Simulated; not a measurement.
With the unnamed program at the PBE level (PAW), HfO2 in the monoclinic phase (P2_1/c; Hf on 4e, O on 4e, O on 4e) relaxes to a = 5.161 Å, b = 5.212 Å, c = 5.353 Å, β = 99.7°. Against the elements it lies at -3.44 eV/atom, with no fitted shifts.

The Kohn–Sham gap is 4.04 eV (indirect).

Measured, for comparison: gap (eV) 5.70 [temperature not stated; as given in Kamal Choudhary, Qin Zhang, Andrew C.E. Reid et al., Scientific Data (2018), arXiv:1804.01032] against 4.04 (no spin–orbit coupling). The calculation is for a static lattice.

The cell was relaxed with PBE under the symmetry of its start. The run is not spin-polarised. The references are the lowest solids computed at this level, not always the standard phases (solids in place of the gases). Scalar-relativistic: spin–orbit coupling is off unless named, which matters more the heavier the elements.

Potentials: the later of the program's two PAW sets.
